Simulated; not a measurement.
With plane-wave PAW PBE+D3(BJ), WSe$_{2}$ in the hexagonal phase (P6_3/mmc; W on 2c, Se on 4f) relaxes to a = 3.279 Å, c = 12.787 Å. W has 6 nearest neighbours from 2.53 Å (trigonal prismatic); Se has 3 nearest neighbours from 2.53 Å (trigonal pyramidal). Its formation energy from the elements is -0.56 eV/atom, with no fitted shifts.

The Kohn–Sham gap is 0.87 eV (indirect). The valence maximum lies at Γ and the conduction minimum on the K–Γ line, 46 % of the way from K (6 equivalent valleys). The screened hybrid HSE06 puts the gap at 1.32 eV. Gap from PBE+D3(BJ) with spin–orbit coupling: 0.79 eV. The electron mass is 0.40, 0.44, 0.51 mₑ (principal values). The hole mass is 0.70, 0.70, 1.3 mₑ (principal values).

The bulk modulus is 47.3 GPa. The relaxed-ion elastic constants in GPa are C11 = 202, C12 = 37.0, C13 = 12.9, C33 = 67.6, C44 = 23.2. The elastic constants imply a Debye temperature near 263 K. Perturbation theory gives ε∞ = 15.5 (xx = yy), 8.17 (zz). Letting the ions move raises it to ε0 = 15.8 (xx = yy), 8.24 (zz). Born charges are W -1.11, Se +0.55 e. The phonon dispersion is stable (no imaginary branch). Without the LO–TO term the highest mode at Γ lies at 306 cm^-1. Bader charges are W +1.07, Se -0.54 e.

Measured, for comparison: gap (eV) 1.20 [bulk 2H; room temperature; as given in Carlos M. O. Bastos, Rafael Besse, Juarez L. F. Da Silva et al., Physical Review Materials (2019), arXiv:1903.08112] against 0.87 (0.79 with spin–orbit coupling); HSE06 1.32; a (Å) 3.282 [room temperature; 300 K; as given in arXiv:1605.07067] against 3.279; c (Å) 12.960 [room temperature; 300 K; as given in arXiv:1605.07067] against 12.787. The calculation is for a static lattice.

The cell was relaxed with PBE+D3(BJ) under the symmetry of its start. No spin polarisation was allowed. The references are the lowest solids computed at this level, not always the standard phases. Spin–orbit coupling is left out wherever it is not named.

Potentials: the later of the program's two PAW sets.
